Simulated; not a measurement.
# C2H7B (SMILES CBC): one structure at several levels

A test off equilibrium: a structure displaced at random from a GFN2-xTB minimum is computed at several levels, and each is set against CCSD(T).

The runs use an electronic-structure code, Gaussian basis; single points in def2-TZVPP.

Correlated methods freeze the cores.

**1. Where the work starts**

SMILES `CBC`, 10 atoms, charge 0, spin multiplicity 1.

Atoms are counted from 1 here; the program's logs count them from 0.

Bond lengths: C1–B2 1.486 Å, C1–H4 1.063 Å, C1–H5 1.041 Å, C1–H6 1.137 Å, B2–C3 1.534 Å, B2–H7 1.262 Å, C3–H8 1.133 Å, C3–H9 1.011 Å, C3–H10 1.040 Å. Angles: B2–C1–H4 114.1°, B2–C1–H5 113.2°, B2–C1–H6 110.9°, H4–C1–H5 107.8°, H4–C1–H6 106.4°, H5–C1–H6 103.8°, C1–B2–C3 126.2°, C1–B2–H7 117.6°, C3–B2–H7 115.8°, B2–C3–H8 114.7°, B2–C3–H9 117.8°, B2–C3–H10 116.7°, H8–C3–H9 103.3°, H8–C3–H10 97.2°, H9–C3–H10 104.3°.

Coordinates:

```
C    -0.92670    0.78910   -0.61930
B     0.10310   -0.26880   -0.45240
C     0.85430   -0.60700    0.84140
H    -1.88090    0.42350   -0.91380
H    -0.64710    1.52970   -1.29600
H    -1.08640    1.35680    0.35240
H     0.29820   -1.05300   -1.42150
H     0.72680   -1.67480    1.19770
H     0.64380   -0.05970    1.66470
H     1.89290   -0.60850    0.79250
```

**2. CCSD(T)/def2-TZVPP**

The input, run/in.yaml:

```yaml
crystal:
  periodic: [false, false, false]
  atoms:
    - {symbol: C, position_ang: [-0.926700, 0.789100, -0.619300]}
    - {symbol: B, position_ang: [0.103100, -0.268800, -0.452400]}
    - {symbol: C, position_ang: [0.854300, -0.607000, 0.841400]}
    - {symbol: H, position_ang: [-1.880900, 0.423500, -0.913800]}
    - {symbol: H, position_ang: [-0.647100, 1.529700, -1.296000]}
    - {symbol: H, position_ang: [-1.086400, 1.356800, 0.352400]}
    - {symbol: H, position_ang: [0.298200, -1.053000, -1.421500]}
    - {symbol: H, position_ang: [0.726800, -1.674800, 1.197700]}
    - {symbol: H, position_ang: [0.643800, -0.059700, 1.664700]}
    - {symbol: H, position_ang: [1.892900, -0.608500, 0.792500]}
basis:
  gaussian: {orbitals: def2-TZVPP}
correlation: {method: ccsd_t}
output: {forces: true}
```

No record of the launch command was kept for these runs.

The log of the run, shortened:

```text
Functional definition: HF
  name "HF"
  cite "Fock, Z. Phys. 61, 126 (1930) doi:10.1007/BF01340294"
  parent pbe
[...]
1083 factors; integrals over basis functions are off by at most 1.3e-3 eV
[...]
mean field -2843.94067904 eV, -104.5128922624 hartree, gradient 2.5e-6 eV, S^2 0.000000; 0 other end points of the search recorded, 0 dependent functions left out
3 core orbitals not correlated: weight in the atoms' cores, before any rotation towards them, 1.000 or more for the frozen orbitals, at most 0.000 for the correlated occupied ones
reference -2843.94067904 eV, -104.5128922624 hartree; 9, 9 occupied and 179, 179 virtual orbitals, 1083 factors
second order -12.60603852 eV of doubles, -0.00000000 eV of singles
cycle   1  -13.38807880 eV  change   -7.8e-1 eV  update   6.7e-2
[...]
cycle   9  -13.73877115 eV  change    3.9e-6 eV  update   6.9e-6
perturbative correction -0.47260954 eV, -0.0173680801 hartree
[...]
working
Total energy: -2858.15205972 eV, -105.0351508697 hartree
Atom 0 at    -0.926700     0.789100    -0.619300 Å, force    -1.244986     1.808937     3.054829 eV/Å
Atom 1 at     0.103100    -0.268800    -0.452400 Å, force     1.155701    -2.982926    -1.438222 eV/Å
Atom 2 at     0.854300    -0.607000     0.841400 Å, force    -0.452510    -2.923417    -0.493781 eV/Å
Atom 3 at    -1.880900     0.423500    -0.913800 Å, force    -0.856051    -0.487612    -0.499411 eV/Å
Atom 4 at    -0.647100     1.529700    -1.296000 Å, force     0.539543     1.250658    -1.619520 eV/Å
Atom 5 at    -1.086400     1.356800     0.352400 Å, force     0.030411    -0.567485    -0.918057 eV/Å
Atom 6 at     0.298200    -1.053000    -1.421500 Å, force    -0.020674     0.793257     0.728206 eV/Å
Atom 7 at     0.726800    -1.674800     1.197700 Å, force    -0.366149     0.730709    -0.739277 eV/Å
Atom 8 at     0.643800    -0.059700     1.664700 Å, force    -1.022260     2.154542     2.629688 eV/Å
Atom 9 at     1.892900    -0.608500     0.792500 Å, force     2.236976     0.223338    -0.704455 eV/Å
Dipole moment:    -0.008344     0.090671     0.092052 e Å
```

It took 75 s on 4 threads, shared host; peak memory 4.3 GiB.

**3. PBE0-D4/def2-TZVPP**

run/in.yaml, as its differences from that of step 2:

```diff
@@ -15,3 +15,3 @@
   gaussian: {orbitals: def2-TZVPP}
-correlation: {method: ccsd_t}
-output: {forces: true}
+hamiltonian: {xc: pbe0, dispersion: d4}
+output: {forces: true, orbitals: {seedname: orbitals}}
```

The log in run was not kept; the run's report gives a total energy of -2861.324348 eV.

It took 1.2 s on 4 threads, shared host; peak memory 0.37 GiB.

**4. wB97M-V/def2-TZVPP**

run/in.yaml, as its differences from that of step 3:

```diff
@@ -15,3 +15,3 @@
   gaussian: {orbitals: def2-TZVPP}
-hamiltonian: {xc: pbe0, dispersion: d4}
-output: {forces: true, orbitals: {seedname: orbitals}}
+hamiltonian: {xc: {name: wB97M-V}}
+output: {forces: true}
```

The log in run was not kept; the run's report gives a total energy of -2863.049562 eV.

It took 2.9 s on 4 threads, shared host; peak memory 0.46 GiB.

**5. r2SCAN-D4/def2-TZVPP**

run/in.yaml, as its differences from that of step 4:

```diff
@@ -15,3 +15,3 @@
   gaussian: {orbitals: def2-TZVPP}
-hamiltonian: {xc: {name: wB97M-V}}
+hamiltonian: {xc: r2scan, dispersion: d4}
 output: {forces: true}
```

The log of the run, shortened:

```text
Functional definition: r2SCAN
  name "r2SCAN"
  cite "Furness, Kaplan, Ning, Perdew & Sun, J. Phys. Chem. Lett. 11, 8208 (2020) doi:10.1021/acs.jpclett.0c02405"
  cite "Furness, Kaplan, Ning, Perdew & Sun, J. Phys. Chem. Lett. 11, 9248 (2020) doi:10.1021/acs.jpclett.0c03077"
  parent r2scan
[...]
942 factors; their error is unknown
[...]
mean field -2863.08855010 eV, -105.2165635452 hartree, gradient 4.6e-5 eV, S^2 0.000000; 0 other end points of the search recorded, 0 dependent functions left out
[...]
reference -2863.08856200 eV, -105.2165639824 hartree; 12, 12 occupied and 179, 179 virtual orbitals, 942 factors
Total energy: -2863.11901138 eV, -105.2176829765 hartree
Atom 0 at    -0.926700     0.789100    -0.619300 Å, force    -0.935575     1.481970     3.096383 eV/Å
Atom 1 at     0.103100    -0.268800    -0.452400 Å, force     1.032335    -2.730422    -1.186627 eV/Å
Atom 2 at     0.854300    -0.607000     0.841400 Å, force    -0.647147    -2.808775    -0.786301 eV/Å
Atom 3 at    -1.880900     0.423500    -0.913800 Å, force    -0.856962    -0.450293    -0.518843 eV/Å
Atom 4 at    -0.647100     1.529700    -1.296000 Å, force     0.496347     1.248608    -1.611806 eV/Å
Atom 5 at    -1.086400     1.356800     0.352400 Å, force     0.014626    -0.536529    -0.909155 eV/Å
Atom 6 at     0.298200    -1.053000    -1.421500 Å, force    -0.011421     0.746176     0.675979 eV/Å
Atom 7 at     0.726800    -1.674800     1.197700 Å, force    -0.312550     0.736708    -0.726244 eV/Å
Atom 8 at     0.643800    -0.059700     1.664700 Å, force    -0.996952     2.132613     2.631595 eV/Å
Atom 9 at     1.892900    -0.608500     0.792500 Å, force     2.217298     0.179944    -0.664981 eV/Å
Dipole moment:    -0.010052     0.096600     0.107468 e Å
```

Run time: 1.4 s. Hardware: 4 threads, shared host; peak memory 0.23 GiB.

**6. PBE-D4/def2-TZVPP**

run/in.yaml, as its differences from that of step 5:

```diff
@@ -15,3 +15,3 @@
   gaussian: {orbitals: def2-TZVPP}
-hamiltonian: {xc: r2scan, dispersion: d4}
+hamiltonian: {xc: pbe, dispersion: d4}
 output: {forces: true}
```

The log in run was not kept; the run's report gives a total energy of -2860.562066 eV.

Wall time 0.9 s (4 threads, shared host); peak memory 0.2 GiB.

**7. r2SCANh-D4/def2-TZVPP**

run/in.yaml, as its differences from that of step 6:

```diff
@@ -15,3 +15,3 @@
   gaussian: {orbitals: def2-TZVPP}
-hamiltonian: {xc: pbe, dispersion: d4}
+hamiltonian: {xc: {name: r2SCANh}, dispersion: d4}
 output: {forces: true}
```

The log in run was not kept; the run's report gives a total energy of -2863.066917 eV.

Wall time 1.7 s (4 threads, shared host); peak memory 0.4 GiB.

**8. CAM-B3LYP-D4/def2-TZVPP**

run/in.yaml, as its differences from that of step 7:

```diff
@@ -15,3 +15,3 @@
   gaussian: {orbitals: def2-TZVPP}
-hamiltonian: {xc: {name: r2SCANh}, dispersion: d4}
+hamiltonian: {xc: {name: CAM-B3LYP}, dispersion: d4}
 output: {forces: true}
```

The log in run was not kept; the run's report gives a total energy of -2863.352169 eV.

Wall time 1.4 s (4 threads, shared host); peak memory 0.4 GiB.

**9. The levels compared**

| method | RMS force component (eV/Å) | RMS error against CCSD(T) (eV/Å) | angle to CCSD(T) forces (°) | dipole (D) |
| --- | --- | --- | --- | --- |
| CCSD(T) | 1.447 | reference | reference | 0.62 |
| PBE0-D4 | 1.411 | 0.116 | 4.4 | 0.67 |
| wB97M-V | 1.409 | 0.076 | 2.6 | 0.68 |
| r2SCAN-D4 | 1.394 | 0.129 | 4.7 | 0.70 |
| PBE-D4 | 1.420 | 0.217 | 8.6 | 0.69 |
| r2SCANh-D4 | 1.394 | 0.113 | 4.0 | 0.69 |
| CAM-B3LYP-D4 | 1.401 | 0.097 | 3.4 | 0.65 |

Energy less the free neutral atoms in their ground states at the same level (atoms from separate runs):

Differences are taken before rounding.

| method | rung | energy less atoms (kJ/mol) | from CCSD(T) (kJ/mol) |
| --- | --- | --- | --- |
| PBE-D4 | GGA | -3739.7 | -125.7 |
| r2SCAN-D4 | meta-GGA | -3716.7 | -102.6 |
| PBE0-D4 | hybrid | -3716.3 | -102.2 |
| r2SCANh-D4 | hybrid | -3707.6 | -93.5 |
| CAM-B3LYP-D4 | range-separated hybrid | -3727.9 | -113.8 |
| wB97M-V | range-separated hybrid | -3712.3 | -98.3 |
| Hartree-Fock | wavefunction | -2880.0 | +734.0 |
| MP2 | wavefunction | -3634.9 | -20.9 |
| CCSD | wavefunction | -3582.6 | +31.5 |
| CCSD(T) | wavefunction | -3614.0 | 0 |

Cost and force error (times from a shared host):

| method | time | RMS force error (eV/Å) |
| --- | --- | --- |
| CCSD(T) | 75 s | 0 |
| PBE0-D4 | 1.2 s | 0.116 |
| wB97M-V | 2.9 s | 0.076 |
| r2SCAN-D4 | 1.4 s | 0.129 |
| PBE-D4 | 0.9 s | 0.217 |
| r2SCANh-D4 | 1.7 s | 0.113 |
| CAM-B3LYP-D4 | 1.4 s | 0.097 |

**10. Outcome**

```
                                  quantity                                                                                                   value
energy less free atoms, CCSD(T)/def2-TZVPP                                                                                          -3614.0 kJ/mol
                       RMS force component                                                                    1.394 to 1.447 eV/Å over the methods
                           RMS force error  PBE0-D4 0.116, wB97M-V 0.076, r2SCAN-D4 0.129, PBE-D4 0.217, r2SCANh-D4 0.113, CAM-B3LYP-D4 0.097 eV/Å
                    HOMO and LUMO, PBE0-D4                                                                                      -8.29 and -0.66 eV
                             T1 diagnostic                                                                                                   0.010
```

Against CCSD(T) the functionals' energies less atoms differ by -125.7 to -93.5 kJ/mol, PBE-D4 by -125.7 kJ/mol. A larger basis would deepen the CCSD(T) value, while the functionals are nearly converged already, so the order here is not reliable. The forces of wB97M-V come nearest to CCSD(T), those of PBE-D4 are farthest. Frozen-core CCSD(T) forces in triple zeta carry basis errors of their own, and this is one geometry, so small gaps rank nothing.
